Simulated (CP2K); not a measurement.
# SF4 (sulfur tetrafluoride) at SVWN5/6-311+G(d,p)

Aim: the vertical ionisation energy of SF4 (sulfur tetrafluoride) at SVWN5/6-311+G**, from 2 runs. 

Program for the calculation: CP2K 2026.2.

**The experiment to reproduce.**

From NIST CCCBDB, for the gas: dipole moment 0.63 D.

How close the calculation comes is told below.

## (1) The system as given

The species is SF4 (5 atoms), meant as a singlet with charge 0. As SMILES, `FS(F)(F)F`. The shape is that of a PBE0-D4/def2-TZVP optimisation.

Bond lengths: F1–S2 1.553 Å, S2–F3 1.649 Å, S2–F4 1.649 Å, S2–F5 1.553 Å. Angles: F1–S2–F3 87.6°, F1–S2–F4 87.6°, F1–S2–F5 101.3°, F3–S2–F4 172.5°, F3–S2–F5 87.6°, F4–S2–F5 87.6°.

## (2) The energy at SVWN5/6-311+G(d,p)

run.inp reads:

```
&GLOBAL
  PROJECT run
  RUN_TYPE ENERGY
  PRINT_LEVEL MEDIUM
&END

&FORCE_EVAL
  METHOD Quickstep
  &DFT
    BASIS_SET_FILE_NAME ./6_311pgss.basis
    POTENTIAL_FILE_NAME POTENTIAL
    CHARGE 0
    MULTIPLICITY 1
    &QS
      METHOD GAPW
      EPS_DEFAULT 1.0E-10
    &END
    &MGRID
      CUTOFF 280
      REL_CUTOFF 50
      NGRIDS 4
    &END
    &POISSON
      PERIODIC NONE
      POISSON_SOLVER MULTIPOLE
    &END
    &SCF
      SCF_GUESS ATOMIC
      EPS_SCF 1.0E-07
      MAX_SCF 80
      ADDED_MOS 10
      &DIAGONALIZATION
        ALGORITHM STANDARD
      &END
      &MIXING
        METHOD DIRECT_P_MIXING
        ALPHA 0.4
      &END
    &END
    &XC
      &XC_FUNCTIONAL
        &LDA_X
        &END
        &LDA_C_VWN
        &END
      &END
    &END
    &PRINT
      &MOMENTS
        PERIODIC F
        REFERENCE COM
        MAX_MOMENT 1
      &END
      &MO ON
        ENERGIES T
        OCCUPATION_NUMBERS T
        NDIGITS 6
        &EACH
          QS_SCF 0
        &END
        ADD_LAST NUMERIC
      &END
      &LOWDIN ON
      &END
      &HIRSHFELD OFF
      &END
    &END
  &END
  &SUBSYS
    &CELL
      ABC [angstrom] 11.6 10.2 10.6
      PERIODIC NONE
    &END
    &COORD
      F     -0.561200    -0.228000     1.172800
      S      0.064000    -0.357400    -0.243000
      F      1.536700    -0.462000     0.491400
      F     -1.440100    -0.077300    -0.858200
      F      0.400600     1.124600    -0.563100
    &END
    &TOPOLOGY
      &CENTER_COORDINATES
      &END
    &END
    &KIND F
      BASIS_SET 6-311pGss
      POTENTIAL ALL
      LEBEDEV_GRID 194
      RADIAL_GRID 100
    &END
    &KIND S
      BASIS_SET 6-311pGss
      POTENTIAL ALL
      LEBEDEV_GRID 194
      RADIAL_GRID 100
    &END
  &END
&END
```

Command:

```bash
OMP_NUM_THREADS=1 cp2k.psmp run.inp > run.out
```

The log of the run, shortened:

```text
CP2K| version string:                                       CP2K version 2026.2
[...]
 GLOBAL| Method name                                                        CP2K
[...]
 GLOBAL| Run type                                                         ENERGY
[...]
 DFT| Spin restricted Kohn-Sham (RKS) calculation                            RKS
 DFT| Multiplicity                                                             1
[...]
 DFT| Charge                                                                   0
[...]
 FUNCTIONAL| LDA_X:
[...]
 FUNCTIONAL| LDA_C_VWN:
[...]
 QS| Method:                                                                GAPW
[...]
 QS| Density cutoff [a.u.]:                                                140.0
[...]
 QS| Relative density cutoff [a.u.]:                                        25.0
[...]
                             - Atoms:                                          5
[...]
                             - Spherical basis functions:                    118
[...]
 Number of electrons:                                                         52
[...]
     1 P_Mix/Diag. 0.40E+00    1.1     0.72606652      -794.7487332565 -7.95E+02
[...]
    16 DIIS/Diag.  0.44E-06    1.1     0.00000009      -793.7673217241  2.61E-12
  *** SCF run converged in    16 steps ***
[...]
  Overlap energy of the core charge distribution:               0.00000006004242
  Self energy of the core charge distribution:               -590.19705086803276
  Core Hamiltonian energy:                                   -246.60436730823270
  Hartree energy:                                              83.74216929062729
  Exchange-correlation energy:                                -21.14043663585645
[...]
                     Mulliken Population Analysis
 #  Atom  Element  Kind  Atomic population                           Net charge
       1     F        1          9.151138                             -0.151138
       2     S        2         15.338809                              0.661191
       3     F        1          9.179512                             -0.179512
       4     F        1          9.179530                             -0.179530
       5     F        1          9.151012                             -0.151012
 # Total charge                             52.000000                 -0.000000
[...]
  Dipole moment [Debye]
    X=  0.1242815E+00 Y= -0.6861372E+00 Z= -0.4690840E+00  Total=      0.8403987
 ENERGY| Total FORCE_EVAL ( QS ) energy [hartree]           -793.767321724104477
[...]
```

It took 21 s on 1 thread of Intel Xeon Platinum 8259CL at 2.50GHz (Skylake/Cascade Lake), shared host; peak memory 0.66 GiB.

## (3) The doublet cation, same level

molecule.xyz reads:

```xyz
5

F     -0.561200    -0.228000     1.172800
S      0.064000    -0.357400    -0.243000
F      1.536700    -0.462000     0.491400
F     -1.440100    -0.077300    -0.858200
F      0.400600     1.124600    -0.563100
```

calc.inp reads:

```
&GLOBAL
  PROJECT_NAME calc
  RUN_TYPE ENERGY
  PRINT_LEVEL MEDIUM
&END GLOBAL

&FORCE_EVAL
  METHOD Quickstep
  &DFT
    BASIS_SET_FILE_NAME ./6_311pgss.basis
    POTENTIAL_FILE_NAME POTENTIAL
    CHARGE 1
    MULTIPLICITY 2
    UKS T
    &QS
      METHOD GAPW
      EPS_DEFAULT 1.0E-10
    &END QS
    &MGRID
      CUTOFF 280
      REL_CUTOFF 50
      NGRIDS 4
    &END MGRID
    &POISSON
      PERIODIC NONE
      POISSON_SOLVER MULTIPOLE
    &END POISSON
    &SCF
      SCF_GUESS ATOMIC
      EPS_SCF 1.0E-06
      MAX_SCF 40
      &OT ON
        MINIMIZER DIIS
        PRECONDITIONER FULL_ALL
      &END OT
      &OUTER_SCF
        EPS_SCF 1.0E-06
        MAX_SCF 8
      &END OUTER_SCF
    &END SCF
    &XC
      &XC_FUNCTIONAL
        &LDA_X
        &END LDA_X
        &LDA_C_VWN
        &END LDA_C_VWN
      &END XC_FUNCTIONAL
    &END XC
    &PRINT
      &MOMENTS
        PERIODIC F
        REFERENCE COM
        MAX_MOMENT 1
      &END MOMENTS
      &MO_CUBES
        NLUMO 3
        NHOMO -1
        WRITE_CUBE F
      &END MO_CUBES
      &LOWDIN ON
      &END LOWDIN
      &HIRSHFELD OFF
      &END HIRSHFELD
    &END PRINT
  &END DFT
  &SUBSYS
    &CELL
      ABC [angstrom] 11.6 10.2 10.6
      PERIODIC NONE
    &END CELL
    &TOPOLOGY
      COORD_FILE_NAME molecule.xyz
      COORD_FILE_FORMAT XYZ
      &CENTER_COORDINATES
      &END CENTER_COORDINATES
    &END TOPOLOGY
    &KIND F
      BASIS_SET 6-311pGss
      POTENTIAL ALL
      LEBEDEV_GRID 194
      RADIAL_GRID 100
    &END KIND
    &KIND S
      BASIS_SET 6-311pGss
      POTENTIAL ALL
      LEBEDEV_GRID 194
      RADIAL_GRID 100
    &END KIND
  &END SUBSYS
&END FORCE_EVAL
```

Command:

```bash
OMP_NUM_THREADS=1 cp2k.psmp -i calc.inp > calc.out 2>&1
```

The log of the run, shortened:

```text
CP2K| version string:                                       CP2K version 2026.2
[...]
 GLOBAL| Method name                                                        CP2K
[...]
 GLOBAL| Run type                                                         ENERGY
[...]
 DFT| Spin unrestricted (spin-polarized) Kohn-Sham calculation               UKS
 DFT| Multiplicity                                                             2
[...]
 DFT| Charge                                                                   1
[...]
 FUNCTIONAL| LDA_X:
[...]
 FUNCTIONAL| LDA_C_VWN:
[...]
 QS| Method:                                                                GAPW
[...]
 QS| Density cutoff [a.u.]:                                                140.0
[...]
 QS| Relative density cutoff [a.u.]:                                        25.0
[...]
                             - Atoms:                                          5
[...]
                             - Spherical basis functions:                    118
[...]
 Number of electrons:                                                         26
[...]
     1 OT DIIS     0.15E+00    2.3     0.18325366      -757.0537099117 -7.57E+02
[...]
    14 OT DIIS     0.15E+00    1.9     0.00000072      -793.2960790727 -3.62E-09
  *** SCF run converged in    14 steps ***
[...]
  Overlap energy of the core charge distribution:               0.00000006004242
  Self energy of the core charge distribution:               -590.19705086803276
  Core Hamiltonian energy:                                   -247.35224771553504
  Hartree energy:                                              84.48606698187189
  Exchange-correlation energy:                                -20.72341195955748
[...]
                     Mulliken Population Analysis
 #  Atom  Element  Kind  Atomic population (alpha,beta) Net charge  Spin moment
       1     F        1         4.529174     4.490880    -0.020054     0.038294
       2     S        2         7.721663     7.355218     0.923119     0.366445
       3     F        1         4.609943     4.331455     0.058602     0.278487
       4     F        1         4.609944     4.331403     0.058653     0.278541
       5     F        1         4.529277     4.491044    -0.020321     0.038233
 # Total charge and spin       26.000000    25.000000     1.000000     1.000000
[...]
 HOMO - LUMO gap [eV] :    1.019768
 ENERGY| Total FORCE_EVAL ( QS ) energy [hartree]           -793.296079072662906
[...]
```

Wall time 1.9 min (1 thread of Intel Xeon Platinum 8259CL at 2.50GHz (Skylake/Cascade Lake), shared host); peak memory 0.71 GiB.

## (4) Summary of results

At SVWN5/6-311+G**:

```
                                          quantity          value
                         singlet SF4: total energy  -793.76732 Eh
                        singlet SF4: dipole moment         0.84 D
                          singlet SF4: HOMO energy       -8.80 eV
                          singlet SF4: LUMO energy       -3.64 eV
                        singlet SF4: HOMO–LUMO gap        5.16 eV
                      doublet cation: total energy  -793.29608 Eh
doublet cation: HOMO energy (highest over α and β)      -17.84 eV
 doublet cation: LUMO energy (lowest over α and β)      -16.87 eV
                              doublet cation: ⟨S²⟩          0.751
vertical ionisation energy (to the doublet cation)      12.823 eV
```

In words: Removing an electron at fixed nuclei costs 12.82 eV (296 kcal/mol). The negative HOMO energy of the first species, 8.80 eV, lies 4.03 eV below that difference. At SVWN5/6-311+G**: Experiment gives 0.63 D for the dipole moment (NIST CCCBDB), so the computed value is 0.21 D (33 %) too high.
